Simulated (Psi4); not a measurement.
# NH (SMILES [NH]): UHF/STO-3G

What is the vertical ionisation energy of NH at UHF/STO-3G? 

Program for the calculation: Psi4 1.11.

**Experimental background.**

Q: What is the bond length?
A: The isotope-independent Born–Oppenheimer equilibrium distance is 103.606721 ± 0.000013 pm, derived from a Dunham analysis of rotational and ro-vibrational data for NH, ¹⁵NH, ND and ¹⁵ND [1].

Q: What are the rotational constants of ¹⁵ND?
A: Millimetre and submillimetre-wave spectroscopy of a discharge in ¹⁵N₂, D₂ and argon, in a cell cooled by liquid nitrogen, gives B₀ = 261083.4809 ± 0.0096 MHz and B₁ = 253597.797 ± 0.024 MHz, with 1σ statistical errors [1]. Zero-point motion places B₀ about 1.4 % below the equilibrium constant, as half the step from B₀ to B₁ shows.

Q: How large is the spin-spin splitting?
A: For ¹⁵ND in v = 0, the same spectra give the electron spin-spin parameter λ₀ = 27544.852 ± 0.022 MHz [1]; the zero-field splitting D is 2λ.

Q: What are the hyperfine constants?
A: In v = 0 of ¹⁵ND, the Fermi contact constants b_F are −26.519 ± 0.020 MHz for ¹⁵N and −10.062 ± 0.021 MHz for D, and the dipolar constants c are 95.154 ± 0.056 MHz and 14.236 ± 0.078 MHz [1]. The deuterium quadrupole coupling eQq is 0.271 ± 0.093 MHz [1], so its 1σ error is about a third of the value.

Q: Where does NH emit?
A: A peak at 336.0 nm in the optical emission of an Ar/H₂/N₂ hollow cathode discharge is attributed, with reference to earlier work, to the A ³Π–X ³Σ⁻ band [2]. It is the position of an emission band, not a vertical excitation energy.

Sources

[1] "The rotational spectrum of $^{15}$ND. Isotopic-independent Dunham-type analysis of the imidogen radical" (2018, arXiv:1811.02370)
[2] "Generation of Ammonia in a Pulsed Hollow Cathode Discharge Operated in an Ar/H2/N2 Gas Mixture Detected by Fourier Transform Infrared" (2024, doi:10.1021/acssuschemeng.4c08054)

This is context; the session makes no direct comparison.

## Step 1: The molecule

The species is NH (2 atoms), meant as a triplet with charge 0. SMILES: `[NH]`. Geometry: the measured bond length.

Bond lengths: N1–H2 1.036 Å.

## Step 2: Energy and gradient at UHF/STO-3G

Contents of hn.py:

```python
import psi4

psi4.set_memory(1600000000)
psi4.set_num_threads(1)
psi4.core.set_output_file('run.log', False)

mol = psi4.geometry("""
0 3
N
H 1 1.03621
symmetry c1
no_reorient
no_com
""")

options = {'basis': 'STO-3G', 'reference': 'uhf', 'puream': True, 'e_convergence': 1e-09, 'd_convergence': 1e-08, 'scf_type': 'pk', 'maxiter': 100}
psi4.set_options(options)

e, wfn = psi4.gradient("scf", return_wfn=True)
psi4.oeprop(wfn, "QUADRUPOLE", "MAYER_INDICES", "MULLIKEN_CHARGES", title="SCF")
print('gradient / Eh bohr^-1')
print(e.np.round(6))
print(f'energy = {wfn.energy():.10f} Eh')
```

Command:

```console
$ python hn.py
```

run.log:

```text
[...]
  Running in c1 symmetry.
[...]
  Nuclear repulsion =    3.574797072687968
[...]
  Multiplicity = 3
[...]
  Nalpha       = 5
  Nbeta        = 3
[...]
    Number of basis functions: 6
[...]
   @UHF iter   1:   -54.25012414880427   -1.06609e+00   1.78050e-02 DIIS/ADIIS
[...]
   @UHF iter   8:   -54.26189653729088   -6.84963e-12   3.73627e-09 DIIS
[...]
   @S^2 Observed:                2.011802108E+00
[...]
    Orbital Energies [Eh]
    ---------------------
    Alpha Occupied:
       1A    -15.353040     2A     -1.116481     3A     -0.504880
       4A     -0.470803     5A     -0.470803
    Alpha Virtual:
       6A      0.615060
    Beta Occupied:
       1A    -15.303828     2A     -0.855072     3A     -0.413742
    Beta Virtual:
[...]
  @UHF Final Energy:   -54.26189653729088
   => Energetics <=
    Nuclear Repulsion Energy =              3.5747970726879683
    One-Electron Energy =                 -81.1847387553609110
    Two-Electron Energy =                  23.3480451453820592
    Total Energy =                        -54.2618965372908804
  UHF NO Occupations:
  HONO-2 :    3  A 1.9940814
  HONO-1 :    4  A 1.0000000
  HONO-0 :    5  A 1.0000000
  LUNO+0 :    6  A 0.0059186
[...]
  -Total Gradient:
     Atom            X                  Y                   Z
    ------   -----------------  -----------------  -----------------
       1        0.000000000000    -0.000000000000     0.045529740065
       2       -0.000000000000     0.000000000000    -0.045529740065
[...]
 Multipole Moments:
 ------------------------------------------------------------------------------------
     Multipole            Electronic (a.u.)      Nuclear  (a.u.)        Total (a.u.)
 ------------------------------------------------------------------------------------
 L = 1.  Multiply by 2.5417464519 to convert [e a0] to [Debye]
 Dipole X            :         -0.0000000            0.0000000           -0.0000000
 Dipole Y            :          0.0000000            0.0000000            0.0000000
 Dipole Z            :         -0.3879146            0.9063969            0.5184823
 Magnitude           :                                                    0.5184823
 L = 2.  Multiply by 1.3450342976 to convert [e a0^2] to [Debye ang]
 Quadrupole XX       :         -3.9911272            0.0000000           -3.9911272
 Quadrupole XY       :         -0.0000000            0.0000000           -0.0000000
[...]
  Mulliken Charges: (a.u.)
   Center  Symbol    Alpha    Beta     Spin     Total
       1     N     4.62195  2.48816  2.13378 -0.11011
       2     H     0.37805  0.51184 -0.13378  0.11011
   Total alpha =  5.00000, Total beta =  3.00000, Total charge = -0.00000
  Mayer Bond Indices:
  Total Bond Index:
  Irrep: 1 Size: 2 x 2
                 1                   2
[...]
```

Standard output:

```text
gradient / Eh bohr^-1
[[ 0.      -0.       0.04553]
 [-0.       0.      -0.04553]]
energy = -54.2618965373 Eh
```

Wall time 2.5 s (1 thread of Intel Xeon Platinum 8259CL at 2.50GHz (Skylake/Cascade Lake), shared host); peak memory 0.18 GiB.

## Step 3: The doublet cation, same level

Contents of input.inp:

```
memory 1600 MB

molecule system {
  1 2
  N      0.000000     0.000000     0.000000
  H      0.000000     0.000000     1.036210
  symmetry c1
  no_reorient
  no_com
}

set basis STO-3G
set reference uhf
set puream true
set e_convergence 1e-09
set d_convergence 1e-08
set scf_type pk
set maxiter 100

result, w = gradient("hf", return_wfn=True)
oeprop(w, "QUADRUPOLE", "DIPOLE", "LOWDIN_CHARGES")
```

Command:

```console
$ psi4 -n 1 input.inp input.out
```

input.out:

```text
[...]
  Running in c1 symmetry.
[...]
  Nuclear repulsion =    3.574797072687968
[...]
  Multiplicity = 2
[...]
  Nalpha       = 4
  Nbeta        = 3
[...]
    Number of basis functions: 6
[...]
   @UHF iter   1:   -53.80708385496954   -6.23047e-01   2.70380e-02 DIIS/ADIIS
[...]
   @UHF iter   8:   -53.82689901345692   -7.74492e-13   7.66047e-10 DIIS
[...]
   @S^2 Observed:                7.524714804E-01
[...]
    Orbital Energies [Eh]
    ---------------------
    Alpha Occupied:
       1A    -16.151816     2A     -1.608080     3A     -1.047336
       4A     -1.039371
    Alpha Virtual:
       5A     -0.399922     6A      0.102232
    Beta Occupied:
       1A    -16.127438     2A     -1.471447     3A     -0.998748
    Beta Virtual:
[...]
  @UHF Final Energy:   -53.82689901345692
   => Energetics <=
    Nuclear Repulsion Energy =              3.5747970726879683
    One-Electron Energy =                 -76.3591564584505136
    Two-Electron Energy =                  18.9574603723056256
    Total Energy =                        -53.8268990134569165
  UHF NO Occupations:
  HONO-2 :    2  A 2.0000000
  HONO-1 :    3  A 1.9987635
  HONO-0 :    4  A 1.0000000
  LUNO+0 :    5  A 0.0012365
  LUNO+1 :    6  A -0.0000000
[...]
  -Total Gradient:
     Atom            X                  Y                   Z
    ------   -----------------  -----------------  -----------------
       1       -0.000000000000     0.000000000000     0.100885651167
       2        0.000000000000    -0.000000000000    -0.100885651167
[...]
 Multipole Moments:
 ------------------------------------------------------------------------------------
     Multipole            Electronic (a.u.)      Nuclear  (a.u.)        Total (a.u.)
 ------------------------------------------------------------------------------------
 L = 1.  Multiply by 2.5417464519 to convert [e a0] to [Debye]
 Dipole X            :         -0.0000000            0.0000000           -0.0000000
 Dipole Y            :         -0.0000000            0.0000000           -0.0000000
 Dipole Z            :         -0.9592998            1.9581531            0.9988533
 Magnitude           :                                                    0.9988533
 L = 2.  Multiply by 1.3450342976 to convert [e a0^2] to [Debye ang]
 Quadrupole XX       :         -3.4519591            0.0000000           -3.4519591
 Quadrupole XY       :          0.2431341            0.0000000            0.2431341
[...]
```

It took 2.6 s on 1 thread of Intel Xeon Platinum 8259CL at 2.50GHz (Skylake/Cascade Lake), shared host; peak memory 0.18 GiB.

## Step 4: Outcome

At UHF/STO-3G:

| quantity | value |
| --- | --- |
| triplet NH: total energy | -54.26190 Eh |
| triplet NH: dipole moment | 1.32 D |
| triplet NH: HOMO energy (highest over α and β) | -11.26 eV |
| triplet NH: LUMO energy (lowest over α and β) | 9.30 eV |
| triplet NH: ⟨S²⟩ | 2.012 |
| triplet NH: largest force on an atom | 2.341 eV/Å |
| doublet cation: total energy | -53.82690 Eh |
| doublet cation: HOMO energy (highest over α and β) | -27.18 eV |
| doublet cation: LUMO energy (lowest over α and β) | -10.88 eV |
| doublet cation: ⟨S²⟩ | 0.752 |
| doublet cation: largest force on an atom | 5.188 eV/Å |
| vertical ionisation energy (to the doublet cation) | 11.837 eV |

What this shows: The vertical ionisation energy comes to 11.84 eV (273 kcal/mol). The largest force (triplet NH) is 2.34 eV/Å: the shape isn't a stationary point for this species at this level. In a minimal basis such a difference can be off by several eV, whatever the method.
